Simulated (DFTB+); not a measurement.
DFTB+ input (SCC-DFTB): The folder sk holds the Slater-Koster set scc that CP2K ships.

```
Geometry = xyzFormat {
8

O      0.32344914     1.28933772     0.33469062
C     -0.06628347     0.13205167     0.02906921
N      0.99352240    -0.76892505    -0.43544358
C     -1.34549177    -0.39777089     0.05614525
H      0.80714627    -1.72470693    -0.15261941
H     -1.55170757    -1.39883087    -0.30543238
H     -2.18037315     0.23739520     0.32008866
H      1.85333598    -0.45176843    -0.00274350
}
Hamiltonian = DFTB {
  SCC = Yes
  SCCTolerance = 1e-8
  MaxSCCIterations = 300
  Charge = -1
  SlaterKosterFiles = Type2FileNames {
    Prefix = "sk/"
    Separator = ""
    Suffix = ".spl"
    LowerCaseTypeName = Yes
  }
  MaxAngularMomentum {
    C = "p"
    H = "s"
    N = "p"
    O = "p"
  }
  Filling = Fermi { Temperature [K] = 0 }
}
ParserOptions { ParserVersion = 14 }
```

Output:

```
|===============================================================================
|
|  DFTB+ development version
|
|  Copyright (C) 2006 - 2025  DFTB+ developers group
|
|===============================================================================
|
|  When publishing results obtained with DFTB+, please cite the following
|  reference:
|
|    Recent Developments in DFTB+, a Software Package for Efficient Atomistic
|    Quantum Mechanical Simulations, J. Phys. Chem. A 129, 5373−5390 (2025).
|    [https://doi.org/10.1021/acs.jpca.5c01146]
|
|  You should also cite additional publications crediting the parametrization
|  data you use. Please consult the documentation of the SK-files for the
|  references.
|
|===============================================================================

Reading input file 'dftb_in.hsd'
Parser version: 14

--------------------------------------------------------------------------------
Reading SK-files:
./sk/oo.spl
./sk/oc.spl
./sk/on.spl
./sk/oh.spl
./sk/cc.spl
./sk/cn.spl
./sk/ch.spl
./sk/nn.spl
./sk/nh.spl
./sk/hh.spl
Done.

Processed input in HSD format written to 'dftb_pin.hsd'

Starting initialization...
--------------------------------------------------------------------------------
WARNING!
-> Dipole printed for a charged system : origin dependent quantity
Mode:                        Static calculation
Self consistent charges:     Yes
SCC-tolerance:                 0.100000E-07
Max. scc iterations:                    300
Shell resolved Hubbard:      No
Spin polarisation:           No
Nr. of up electrons:            12.000000
Nr. of down electrons:          12.000000
Periodic boundaries:         No
Electronic solver:           Relatively robust
Mixer:                       Broyden mixer
Mixing parameter:                  0.200000
Nr. of chrg. vec. in memory:            300
Max. SCC-cycles:                        300
Electronic temperature:              0.100000E-07 H      0.272114E-06 eV
Initial charges:             Set automatically (system chrg:  -0.100E+01)
Included shells:             O:  s, p
                             C:  s, p
                             N:  s, p
                             H:  s
Extra options:
                             Mulliken analysis

--------------------------------------------------------------------------------

***  Geometry step: 0

 iSCC Total electronic   Diff electronic      SCC error
    1   -0.10949070E+02    0.00000000E+00    0.93572207E+00
    2   -0.10966120E+02   -0.10949070E+02    0.64837137E+00
    3   -0.10979094E+02   -0.17049786E-01    0.10755499E+00
    4   -0.10979626E+02   -0.12973679E-01    0.81450302E-01
    5   -0.10980015E+02   -0.53221974E-03    0.34599828E-01
    6   -0.10980130E+02   -0.38935170E-03    0.66463785E-03
    7   -0.10980130E+02   -0.11479253E-03    0.88036787E-03
    8   -0.10980130E+02    0.48617338E-07    0.33056653E-03
    9   -0.10980130E+02   -0.11203740E-06    0.87417344E-04
   10   -0.10980130E+02   -0.99907425E-08    0.15018577E-04
   11   -0.10980130E+02   -0.63194783E-09    0.14236986E-05
   12   -0.10980130E+02   -0.19593216E-10    0.10075158E-06
   13   -0.10980130E+02   -0.21493918E-12    0.10765850E-07
>> Charges saved for restart in charges.bin
   14   -0.10980130E+02   -0.17763568E-14    0.25535130E-11

Total Energy:                      -10.5989180486 H         -288.4112 eV
Extrapolated to 0K:                -10.5989180486 H         -288.4112 eV
Total Mermin free energy:          -10.5989180486 H         -288.4112 eV
Force related energy:              -10.5989180486 H         -288.4112 eV

 Fermi distribution function

Calculation with static geometry

********************************************************************************
 iSCC Total electronic   Diff electronic      SCC error
   14   -0.10980130E+02   -0.17763568E-14    0.25535130E-11
********************************************************************************

 Total charge:    -1.00000000

 Atomic gross charges (e)
 Atom           Charge
    1      -0.66914420
    2       0.42736826
    3      -0.43540605
    4      -0.63750599
    5       0.12771167
    6       0.01586119
    7       0.03479483
    8       0.13632029

Nr. of electrons (up):     24.00000000
Atom populations (up)
 Atom       Population
    1       6.66914420
    2       3.57263174
    3       5.43540605
    4       4.63750599
    5       0.87228833
    6       0.98413881
    7       0.96520517
    8       0.86367971

l-shell populations (up)
 Atom Sh.   l       Population
    1   1   0       1.77275295
    1   2   1       4.89639124
    2   1   0       1.07923754
    2   2   1       2.49339421
    3   1   0       1.45059479
    3   2   1       3.98481126
    4   1   0       1.23991044
    4   2   1       3.39759555
    5   1   0       0.87228833
    6   1   0       0.98413881
    7   1   0       0.96520517
    8   1   0       0.86367971

Orbital populations (up)
 Atom Sh.   l   m       Population  Label
    1   1   0   0       1.77275295  s
    1   2   1  -1       1.43414234  p_y
    1   2   1   0       1.60094110  p_z
    1   2   1   1       1.86130780  p_x
    2   1   0   0       1.07923754  s
    2   2   1  -1       0.78830090  p_y
    2   2   1   0       0.86757306  p_z
    2   2   1   1       0.83752025  p_x
    3   1   0   0       1.45059479  s
    3   2   1  -1       1.08597340  p_y
    3   2   1   0       1.77598652  p_z
    3   2   1   1       1.12285134  p_x
    4   1   0   0       1.23991044  s
    4   2   1  -1       0.96376098  p_y
    4   2   1   0       1.49910714  p_z
    4   2   1   1       0.93472744  p_x
    5   1   0   0       0.87228833  s
    6   1   0   0       0.98413881  s
    7   1   0   0       0.96520517  s
    8   1   0   0       0.86367971  s

Fermi level:                         0.2056874798 H            5.5970 eV
Band energy:                        -3.7211549836 H         -101.2578 eV
TS:                                  0.0000000000 H            0.0000 eV
Band free energy (E-TS):            -3.7211549836 H         -101.2578 eV
Extrapolated E(0K):                 -3.7211549836 H         -101.2578 eV
Input / Output electrons (q):     24.0000000000     24.0000000000

Energy H0:                         -11.1712453500 H         -303.9851 eV
Energy SCC:                          0.1911150394 H            5.2005 eV
Total Electronic energy:           -10.9801303106 H         -298.7845 eV
Repulsive energy:                    0.3812122620 H           10.3733 eV
Total energy:                      -10.5989180486 H         -288.4112 eV
Extrapolated to 0:                 -10.5989180486 H         -288.4112 eV
Total Mermin free energy:          -10.5989180486 H         -288.4112 eV
Force related energy:              -10.5989180486 H         -288.4112 eV

Non-constrained calculation

SCC converged

Warning: dipole moment is not defined absolutely!
Dipole moment:    0.82328459   -0.97078930   -0.13474418 au
Dipole moment:    2.09258086   -2.46750048   -0.34248557 Debye
```

The dipole moment of an ion depends on the origin.
